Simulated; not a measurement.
Q: CuCl (zinc blende, space group No. 216) is relaxed with LDA (plane waves, PAW). What lattice parameters of the conventional cell result?

A: a = 5.207 Å.

Q: Is it a metal or does it have a gap at this level?

A: A gap of 0.64 eV, direct.

Measured, for comparison: gap (eV) 3.39 [0 K or low temperature; 2 K; as given in arXiv:1206.3780] against 0.64; a (Å) 5.409 [0 K or low temperature; extrapolated to low temperature; as given in arXiv:1206.3780] against 5.207. The calculation is for a static lattice.

Space group F-43m (zinc blende). Symmetry was held in the LDA relaxation; phonons on a q-mesh show no instability. No spin polarisation was allowed.

Potentials: the earlier of the program's two PAW sets. The files were generated under PBE; for other functionals the program regenerates the frozen cores, and for LDA and PBEsol the local potential too.
